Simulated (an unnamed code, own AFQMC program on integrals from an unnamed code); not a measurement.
**B₂H₂ (singlet): AFQMC on the coupled-cluster ladder at distance B1–B2 = 1.762 Å, cc-pVDZ**

How near does AFQMC come to the top of the ladder for B₂H₂ (singlet)?

Method: cc-pVDZ, frozen cores; program: unnamed code, Gaussian basis, and an in-house AFQMC program on its integrals; all values are calculated.

The runs, in order: PBE (unrestricted); r2SCAN (unrestricted); PBE0 (unrestricted); B3LYP (unrestricted); wB97M-V (unrestricted); B2PLYP (unrestricted); CCSD(T) on RHF; CCSDT(Q) on RHF; Phaseless AFQMC, CISD trial on RHF; Phaseless AFQMC, single-determinant trial on RHF; Free-projection AFQMC, CISD trial on RHF; UHF; CCSD(T) on UHF; CCSDT(Q) on UHF; Phaseless AFQMC, single-determinant trial on UHF; Free-projection AFQMC, CISD trial on UHF.

4 further runs of the same task are left out: 4 that didn't finish.

## 1. The system

The geometry derives from a PBE0/def2-TZVP stationary point (not a proven minimum). One bond is set to the value named and the two fragments are kept rigid.

4 atoms, charge 0, spin multiplicity 1.

Atoms are counted from 1 here; the program's logs count them from 0.

Bond lengths: B1–B2 1.762 Å, B1–H3 1.199 Å, B1–H4 1.199 Å. Angles: B2–B1–H3 121.3°, B2–B1–H4 121.3°, H3–B1–H4 117.3°.

## 2. PBE (unrestricted)

Input file in.yaml:

```yaml
crystal:
  periodic: [false, false, false]
  atoms:
    - {symbol: B, position_ang: [0.000000, 0.000000, 0.752901]}
    - {symbol: B, position_ang: [0.000000, 0.000000, -1.009563]}
    - {symbol: H, position_ang: [0.000000, 1.023985, 1.376457]}
    - {symbol: H, position_ang: [0.000000, -1.023985, 1.376457]}
basis:
  gaussian: {orbitals: cc-pVDZ}
magnetization: {spin_polarized: true, initial_magnetization: 0}
hamiltonian: {xc: {name: PBE}}
output: {orbitals: {seedname: orbitals}}
```

Started as:

```console
dft run in.yaml --threads 1 --pin off --events-out ev --progress --plain --max-ram 1382MiB
```

The log of the run:

```text
Functional definition: PBE
  name "PBE"
  cite "Perdew, Burke & Ernzerhof, Phys. Rev. Lett. 77, 3865 (1996) doi:10.1103/PhysRevLett.77.3865"
  parent pbe
  parameter kappa = 0.804
  parameter beta = 0.06672455060314922
  exchange = pbe_x(kappa = kappa, mu = beta*pi^2/3)
  correlation = pbe_c(beta = beta)
424 factors; their error is unknown
mean field evaluation 1: about -1375.6344 eV, gradient 1.1e1 eV
mean field evaluation 2: about -1374.1792 eV, gradient 9.0e0 eV
mean field evaluation 4: about -1376.6322 eV, gradient 3.0e0 eV
mean field evaluation 8: about -1376.6322 eV, gradient 3.0e0 eV
mean field evaluation 16: about -1376.8280 eV, gradient 9.4e-1 eV
mean field evaluation 32: about -1377.2449 eV, gradient 8.7e-6 eV
mean field evaluation 64: about -1376.6889 eV, gradient 4.2e-5 eV
mean field evaluation 96: about -1376.6027 eV, gradient 5.8e0 eV
mean field evaluation 128: about -1374.8307 eV, gradient 1.4e0 eV
mean field -1377.24493876 eV, -50.6128179691 hartree, gradient 5.1e-6 eV, S^2 0.891766; 16 other end points of the search recorded, 0 dependent functions left out
reference -1377.24496764 eV, -50.6128190307 hartree; 6, 6 occupied and 32, 32 virtual orbitals, 424 factors
Total energy: -1377.24496764 eV, -50.6128190307 hartree
```

Wall time 9 s (1 thread of Arm Neoverse N1, shared host).

From the report: ⟨S²⟩ of the determinant 0.892 (pure singlet: 0.00). The determinant is far from a pure spin state, so its energy mixes those of several spin states (harmless only where they are near-degenerate, as at dissociation).

## 3. r2SCAN (unrestricted)

Edit in.yaml of step 2 so:

```diff
@@ -10,3 +10,2 @@
 magnetization: {spin_polarized: true, initial_magnetization: 0}
-hamiltonian: {xc: {name: PBE}}
-output: {orbitals: {seedname: orbitals}}
+hamiltonian: {xc: {name: r2SCAN}}
```

Same command.

The log of the run, shortened:

```text
Functional definition: r2SCAN
  name "r2SCAN"
  cite "Furness, Kaplan, Ning, Perdew & Sun, J. Phys. Chem. Lett. 11, 8208 (2020) doi:10.1021/acs.jpclett.0c02405"
  cite "Furness, Kaplan, Ning, Perdew & Sun, J. Phys. Chem. Lett. 11, 9248 (2020) doi:10.1021/acs.jpclett.0c03077"
  parent r2scan
[...]
424 factors; their error is unknown
[...]
mean field -1378.82784315 eV, -50.6709886326 hartree, gradient 5.4e-6 eV, S^2 0.926263; 14 other end points of the search recorded, 0 dependent functions left out
reference -1378.82785288 eV, -50.6709889904 hartree; 6, 6 occupied and 32, 32 virtual orbitals, 424 factors
Total energy: -1378.82785288 eV, -50.6709889904 hartree
```

Wall time 19 s (1 thread of Arm Neoverse N1, shared host).

From the report: ⟨S²⟩ of the determinant 0.926 (pure singlet: 0.00). The determinant is far from a pure spin state, so its energy mixes those of several spin states (harmless only where they are near-degenerate, as at dissociation).

## 4. PBE0 (unrestricted)

Edit in.yaml of step 3 so:

```diff
@@ -10,2 +10,3 @@
 magnetization: {spin_polarized: true, initial_magnetization: 0}
-hamiltonian: {xc: {name: r2SCAN}}
+hamiltonian: {xc: {name: PBE0}}
+output: {orbitals: {seedname: orbitals}}
```

Launched as before.

The log of the run, shortened:

```text
Functional definition: PBE0
  name "PBE0"
  cite "Adamo & Barone, J. Chem. Phys. 110, 6158 (1999) doi:10.1063/1.478522"
  cite "Perdew, Burke & Ernzerhof, Phys. Rev. Lett. 77, 3865 (1996) doi:10.1103/PhysRevLett.77.3865"
  parent pbe
[...]
424 factors; their error is unknown
[...]
mean field -1377.71298738 eV, -50.6300184386 hartree, gradient 4.2e-6 eV, S^2 0.862205; 8 other end points of the search recorded, 0 dependent functions left out
reference -1377.71300916 eV, -50.6300192391 hartree; 6, 6 occupied and 32, 32 virtual orbitals, 424 factors
Total energy: -1377.71300916 eV, -50.6300192391 hartree
```

Run time: 5.5 s. Hardware: 1 thread of Arm Neoverse N1, shared host.

From the report: ⟨S²⟩ of the determinant 0.862 (pure singlet: 0.00). The determinant is far from a pure spin state, so its energy mixes those of several spin states (harmless only where they are near-degenerate, as at dissociation).

## 5. B3LYP (unrestricted)

Edit in.yaml of step 4 so:

```diff
@@ -10,3 +10,2 @@
 magnetization: {spin_polarized: true, initial_magnetization: 0}
-hamiltonian: {xc: {name: PBE0}}
-output: {orbitals: {seedname: orbitals}}
+hamiltonian: {xc: {name: B3LYP}}
```

Launched as before.

The log of the run, shortened:

```text
Functional definition: B3LYP
  name "B3LYP"
  cite "Stephens, Devlin, Chabalowski & Frisch, J. Phys. Chem. 98, 11623 (1994) doi:10.1021/j100096a001"
  cite "Becke, Phys. Rev. A 38, 3098 (1988) doi:10.1103/PhysRevA.38.3098"
  cite "Lee, Yang & Parr, Phys. Rev. B 37, 785 (1988) doi:10.1103/PhysRevB.37.785"
  cite "Vosko, Wilk & Nusair, Can. J. Phys. 58, 1200 (1980) doi:10.1139/p80-159"
[...]
424 factors; their error is unknown
[...]
mean field -1380.11516973 eV, -50.7182970120 hartree, gradient 2.0e-5 eV, S^2 0.813546; 9 other end points of the search recorded, 0 dependent functions left out
reference -1380.11536429 eV, -50.7183041619 hartree; 6, 6 occupied and 32, 32 virtual orbitals, 424 factors
Total energy: -1380.11536429 eV, -50.7183041619 hartree
```

Run time: 6.5 s. Hardware: 1 thread of Arm Neoverse N1, shared host.

From the report: ⟨S²⟩ of the determinant 0.814 (pure singlet: 0.00). The determinant is far from a pure spin state, so its energy mixes those of several spin states (harmless only where they are near-degenerate, as at dissociation).

## 6. wB97M-V (unrestricted)

Edit in.yaml of step 5 so:

```diff
@@ -10,2 +10,3 @@
 magnetization: {spin_polarized: true, initial_magnetization: 0}
-hamiltonian: {xc: {name: B3LYP}}
+hamiltonian: {xc: {name: wB97M-V}}
+output: {orbitals: {seedname: orbitals}}
```

The command is unchanged.

The log of the run, shortened:

```text
Functional definition: wB97M-V
  name "wB97M-V"
  cite "Mardirossian & Head-Gordon, J. Chem. Phys. 144, 214110 (2016) doi:10.1063/1.4952647"
  cite "Becke, J. Chem. Phys. 107, 8554 (1997) doi:10.1063/1.475007"
  cite "Vydrov & Van Voorhis, J. Chem. Phys. 133, 244103 (2010) doi:10.1063/1.3521275"
  # Of w^i u^j: cxij and so on, Table III.
[...]
  gx(w, u) = 1 - cx + cx01*u + cx10*w
  gss(w, u) = css00 + css04*u^4 + css10*w + css20*w^2 + css43*w^4*u^3
  gos(w, u) = cos00 + cos10*w + (cos20 + cos21*u)*w^2 + (cos60 + cos61*u)*w^6
[...]
      + integral(e_c_pw_mod_opposite_spin*gos(b97_w_opposite, b97_u_opposite)) + vv10(b, c)
424 factors; their error is unknown
132 factors; integrals over basis functions are off by at most 4.9e-6 eV
[...]
mean field -1378.68505546 eV, -50.6657412818 hartree, gradient 1.5e-5 eV, S^2 0.577052; 7 other end points of the search recorded, 0 dependent functions left out
reference -1378.68508799 eV, -50.6657424774 hartree; 6, 6 occupied and 32, 32 virtual orbitals, 424 factors
Total energy: -1378.68508799 eV, -50.6657424774 hartree
```

Wall time 15 s (1 thread of Arm Neoverse N1, shared host).

From the report: ⟨S²⟩ of the determinant 0.577 (pure singlet: 0.00). The determinant is far from a pure spin state, so its energy mixes those of several spin states (harmless only where they are near-degenerate, as at dissociation).

## 7. B2PLYP (unrestricted)

Edit in.yaml of step 6 so:

```diff
@@ -10,3 +10,3 @@
 magnetization: {spin_polarized: true, initial_magnetization: 0}
-hamiltonian: {xc: {name: wB97M-V}}
-output: {orbitals: {seedname: orbitals}}
+hamiltonian: {xc: {name: B2PLYP}}
+correlation: {electrons: outside_noble_gas}
```

The command is unchanged.

The log of the run, shortened:

```text
Functional definition: B2PLYP
  name "B2PLYP"
  cite "Grimme, J. Chem. Phys. 124, 034108 (2006) doi:10.1063/1.2148954"
  cite "Becke, Phys. Rev. A 38, 3098 (1988) doi:10.1103/PhysRevA.38.3098"
  cite "Lee, Yang & Parr, Phys. Rev. B 37, 785 (1988) doi:10.1103/PhysRevB.37.785"
[...]
350 factors; integrals over basis functions are off by at most 7.5e-4 eV
[...]
mean field -1376.89535578 eV, -50.5999710316 hartree, gradient 2.7e-6 eV, S^2 0.809792; 10 other end points of the search recorded, 0 dependent functions left out
2 core orbitals not correlated: weight in the atoms' cores, before any rotation towards them, 1.000 or more for the frozen orbitals, at most 0.000 for the correlated occupied ones
reference -1376.89547982 eV, -50.5999755901 hartree; 4, 4 occupied and 32, 32 virtual orbitals, 350 factors
second order -4.10996249 eV of doubles, -0.00000000 eV of singles
Total energy: -1378.00516969 eV, -50.6407559408 hartree
```

It took 5 s on 1 thread of Arm Neoverse N1, shared host.

From the report: ⟨S²⟩ of the determinant 0.810 (pure singlet: 0.00). The determinant is far from a pure spin state, so its energy mixes those of several spin states (harmless only where they are near-degenerate, as at dissociation).

## 8. CCSD(T) on RHF

Edit in.yaml of step 7 so:

```diff
@@ -9,4 +9,3 @@
   gaussian: {orbitals: cc-pVDZ}
-magnetization: {spin_polarized: true, initial_magnetization: 0}
-hamiltonian: {xc: {name: B2PLYP}}
-correlation: {electrons: outside_noble_gas}
+magnetization: {spin_polarized: false}
+correlation: {method: ccsd_t, electrons: outside_noble_gas, hamiltonian_folder: ham}
```

Launched as before.

The log of the run, shortened:

```text
Functional definition: HF
  name "HF"
  cite "Fock, Z. Phys. 61, 126 (1930) doi:10.1007/BF01340294"
  parent pbe
[...]
350 factors; integrals over basis functions are off by at most 7.5e-4 eV
[...]
mean field -1370.24867640 eV, -50.3557100698 hartree, gradient 1.3e-6 eV, S^2 0.000000; 4 other end points of the search recorded, 0 dependent functions left out; unrestricted orbitals would lower it
determinant -1370.24867640 eV, -50.3557100698 hartree, with singles and doubles -1374.97585231 eV, -50.5294305803 hartree
determinant -1367.42576385 eV, -50.2519699471 hartree, with singles and doubles -1372.85258940 eV, -50.4514021077 hartree
2 core orbitals not correlated: weight in the atoms' cores, before any rotation towards them, 1.000 or more for the frozen orbitals, at most 0.000 for the correlated occupied ones
reference -1370.24867640 eV, -50.3557100698 hartree; 4, 4 occupied and 32, 32 virtual orbitals, 350 factors
second order -3.55841754 eV of doubles, -0.00000000 eV of singles
cycle   1  -4.72736922 eV  change   -1.9e-4 eV  update   2.3e-3
[...]
cycle   8  -4.72947375 eV  change    1.9e-6 eV  update   5.8e-6
perturbative correction -0.10796547 eV, -0.0039676578 hartree
Total energy: -1375.08611561 eV, -50.5334826820 hartree
```

Wall time 0.82 s (1 thread of Arm Neoverse N1, shared host).

From the report: correlation -4.8374 eV; T1 0.013; largest double amplitude 0.10.

This run also writes the integrals to the folder ham.

## 9. CCSDT(Q) on RHF

Edit in.yaml of step 8 so:

```diff
@@ -10,2 +10,2 @@
 magnetization: {spin_polarized: false}
-correlation: {method: ccsd_t, electrons: outside_noble_gas, hamiltonian_folder: ham}
+correlation: {method: ccsdt_q, electrons: outside_noble_gas}
```

Launched as before.

The log of the run, shortened:

```text
Functional definition: HF
  name "HF"
  cite "Fock, Z. Phys. 61, 126 (1930) doi:10.1007/BF01340294"
  parent pbe
[...]
700 factors; integrals over basis functions are off by at most 1.7e-7 eV
[...]
mean field -1370.24867772 eV, -50.3557101184 hartree, gradient 1.3e-6 eV, S^2 0.000000; 4 other end points of the search recorded, 0 dependent functions left out; unrestricted orbitals would lower it
determinant -1370.24867772 eV, -50.3557101184 hartree, with singles and doubles -1374.97584510 eV, -50.5294303153 hartree
determinant -1367.42576745 eV, -50.2519700792 hartree, with singles and doubles -1372.85259727 eV, -50.4514023966 hartree
2 core orbitals not correlated: weight in the atoms' cores, before any rotation towards them, 1.000 or more for the frozen orbitals, at most 0.000 for the correlated occupied ones
reference -1370.24867772 eV, -50.3557101184 hartree; 4, 4 occupied and 32, 32 virtual orbitals, 700 factors
second order -3.55843433 eV of doubles, -0.00000000 eV of singles
cycle   1  -4.32412824 eV  change   -7.7e-1 eV  update   8.1e-2
[...]
cycle  22  -4.86601165 eV  change   -7.5e-8 eV  update   4.9e-7
perturbative correction -0.00671107 eV, -0.0002466272 hartree
Total energy: -1375.12140044 eV, -50.5347793752 hartree
```

It took 4.9 s on 1 thread of Arm Neoverse N1, shared host.

From the report: correlation -4.8727 eV; T1 0.013; largest double amplitude 0.13.

## 10. Phaseless AFQMC, CISD trial on RHF

It reads the integrals that the CCSD(T) run on this determinant wrote.

Started as:

```console
afqmc ham --method phaseless --trial cisd --walkers 70 --populations 1 --least-time 40 --time-step 0.005 --steps-per-block 50 --equilibration-blocks 28 --max-blocks 300 --target-error 0.00034 --factor-cut 1e-05 --seed 7346 --release-times 0.24,0.51,0.99,1.62,2.4 --release-step 0.03 --release-every 4 --taylor-order 6
```

The log of the run:

```text
orbitals 36  electrons 4 4  factors 278 of 350
reference energy -50.35571007 Eh
CCSD correlation -0.17380443 Eh in 14 cycles, weight of the determinant in the CISD state 0.8693
energy of the start -50.529514 Eh
 block  time / (1/Eh)  mean weight  energy / Eh
     1     0.250  1.0002  -50.527324
     2     0.500  1.0000  -50.527188
     3     0.750  0.9998  -50.528145
     4     1.000  0.9995  -50.529632
     5     1.250  0.9993  -50.531348
     6     1.500  0.9983  -50.531892
     7     1.750  1.0004  -50.532032
     8     2.000  1.0017  -50.533182
     9     2.250  0.9998  -50.534322
    10     2.500  0.9990  -50.533895
    11     2.750  1.0001  -50.534546
    16     4.000  1.0018  -50.533529
    21     5.250  0.9989  -50.531987
    26     6.500  1.0020  -50.534692
    31     7.750  0.9996  -50.534232
    36     9.000  0.9986  -50.531337
    41    10.250  1.0002  -50.536487
    46    11.500  1.0021  -50.535617
    51    12.750  1.0013  -50.532411
    56    14.000  1.0011  -50.537143
    61    15.250  0.9989  -50.536106
    66    16.500  0.9980  -50.536458
    71    17.750  1.0017  -50.531313
    76    19.000  1.0022  -50.534402
    81    20.250  1.0005  -50.541985
    86    21.500  1.0016  -50.541775
    91    22.750  0.9980  -50.537210
    96    24.000  1.0000  -50.530504
   101    25.250  0.9992  -50.533714
   106    26.500  1.0005  -50.532674
   111    27.750  0.9987  -50.536723
   116    29.000  0.9999  -50.535634
   121    30.250  0.9990  -50.535877
   126    31.500  1.0009  -50.532115
   131    32.750  1.0004  -50.534375
   136    34.000  0.9995  -50.533521
   141    35.250  0.9990  -50.531768
   146    36.500  1.0009  -50.534036
   151    37.750  0.9994  -50.532381
   156    39.000  1.0028  -50.532461
   161    40.250  1.0013  -50.539688
   166    41.500  1.0007  -50.533950
   171    42.750  0.9993  -50.534632
   176    44.000  0.9974  -50.534145
   181    45.250  0.9996  -50.534789
   186    46.500  1.0004  -50.531238
   191    47.750  1.0008  -50.535398
   196    49.000  1.0002  -50.533170
   201    50.250  0.9978  -50.531613
   206    51.500  0.9977  -50.535908
   211    52.750  0.9993  -50.535831
   216    54.000  1.0001  -50.532031
blocks merged  error / Eh  count
     1  0.000229  190
     2  0.000275  95
     4  0.000336  47
     8  0.000338  23
    16  0.000449  11
released: time / (1/Eh)  energy / Eh  error  mean overlap
  0.24  -50.534577  0.000447  1.0089
  0.51  -50.534293  0.000438  1.0053
  0.99  -50.535248  0.000391  0.9990
  1.62  -50.534730  0.000556  0.9863
  2.40  -50.535229  0.000563  0.9864
energy -50.534572 +/- 0.000338 Eh
```

Energy -1375.1158 ± 0.0092 eV. Caveats: constraint bias not in the error.

## 11. Phaseless AFQMC, single-determinant trial on RHF

It reads the integrals that the CCSD(T) run on this determinant wrote.

Started as:

```console
afqmc ham --method phaseless --trial hf --walkers 140 --populations 1 --least-time 40 --time-step 0.005 --steps-per-block 20 --equilibration-blocks 112 --max-blocks 600 --target-error 0.00102 --factor-cut 1e-05 --seed 3837 --taylor-order 6
```

The log of the run:

```text
orbitals 36  electrons 4 4  factors 278 of 350
reference energy -50.35571007 Eh
CCSD correlation -0.17380443 Eh in 14 cycles, weight of the determinant in the CISD state 0.8693
energy of the start -50.355710 Eh
 block  time / (1/Eh)  mean weight  energy / Eh
     1     0.100  1.0020  -50.382422
     2     0.200  1.0004  -50.404864
     3     0.300  1.0009  -50.421569
     4     0.400  0.9997  -50.441560
     5     0.500  1.0023  -50.458030
     6     0.600  1.0014  -50.473301
     7     0.700  1.0011  -50.476510
     8     0.800  0.9995  -50.484890
     9     0.900  1.0002  -50.492025
    10     1.000  1.0012  -50.507240
    18     1.800  0.9999  -50.523373
    35     3.500  1.0019  -50.535188
    52     5.200  1.0004  -50.563448
    69     6.900  1.0001  -50.535088
    86     8.600  0.9983  -50.533134
   103    10.300  0.9997  -50.522931
   120    12.000  0.9995  -50.519778
   137    13.700  0.9992  -50.535229
   154    15.400  1.0010  -50.535689
   171    17.100  1.0009  -50.533987
   188    18.800  1.0003  -50.529247
   205    20.500  0.9999  -50.523644
   222    22.200  1.0005  -50.545083
   239    23.900  0.9996  -50.528544
   256    25.600  1.0009  -50.555401
   273    27.300  0.9991  -50.539362
   290    29.000  0.9995  -50.533209
   307    30.700  0.9989  -50.523026
   324    32.400  1.0012  -50.518271
   341    34.100  0.9995  -50.540212
   358    35.800  0.9996  -50.578607
   375    37.500  1.0011  -50.563075
   392    39.200  0.9998  -50.522096
   409    40.900  0.9992  -50.533213
   426    42.600  0.9990  -50.539904
   443    44.300  1.0000  -50.536266
   460    46.000  1.0004  -50.539716
   477    47.700  1.0000  -50.531342
   494    49.400  1.0010  -50.551842
   511    51.100  1.0006  -50.544879
   528    52.800  0.9997  -50.535056
   545    54.500  0.9992  -50.544010
   562    56.200  1.0005  -50.532566
   579    57.900  1.0015  -50.523619
   596    59.600  1.0006  -50.532042
   613    61.300  1.0003  -50.501023
   630    63.000  1.0002  -50.550699
   647    64.700  1.0010  -50.547189
   664    66.400  0.9997  -50.546619
   681    68.100  0.9994  -50.527593
   698    69.800  1.0010  -50.593040
blocks merged  error / Eh  count
     1  0.000723  600
     2  0.000958  300
     4  0.001255  150
     8  0.001626  75
    16  0.002059  37
    32  0.002435  18
    64  0.002715  9
energy -50.539524 +/- 0.002435 Eh
```

Energy -1375.2505 ± 0.0663 eV. Caveats: constraint bias not in the error; error above the target.

## 12. Free-projection AFQMC, CISD trial on RHF

It reads the integrals that the CCSD(T) run on this determinant wrote.

Started as:

```console
afqmc ham --method free --trial cisd --walkers 70 --time-step 0.03 --max-blocks 80 --target-error 0.00034 --factor-cut 1e-05 --seed 9919 --times 0,0.3,0.6,1.2,1.8,2.4,3.6,4.8,6 --taylor-order 8
```

The log of the run:

```text
orbitals 36  electrons 4 4  factors 278 of 350
reference energy -50.35571007 Eh
CCSD correlation -0.17380443 Eh in 14 cycles, weight of the determinant in the CISD state 0.8693
repeat  energy at the last time / Eh  error
    10  -50.535582  0.002061
    20  -50.536356  0.001530
    30  -50.536102  0.001123
    40  -50.535474  0.000925
    50  -50.535669  0.000829
    60  -50.535637  0.000720
    70  -50.535923  0.000701
    80  -50.535574  0.000626
time / (1/Eh)  energy / Eh  error  mean overlap
  0.00  -50.529330  0.000147  1.1488
  0.30  -50.531615  0.000151  1.1594
  0.60  -50.533013  0.000165  1.1495
  1.20  -50.534168  0.000195  1.1486
  1.80  -50.534642  0.000214  1.1331
  2.40  -50.534376  0.000232  1.1551
  3.60  -50.534703  0.000301  1.1324
  4.80  -50.534707  0.000387  1.1225
  6.00  -50.535574  0.000626  1.1082
energy -50.535574 +/- 0.000626 Eh
```

Energy -1375.1430 ± 0.0170 eV. Caveats: remainder of the start not in the error; error above the target.

(Part 1 of 2 ends here.)
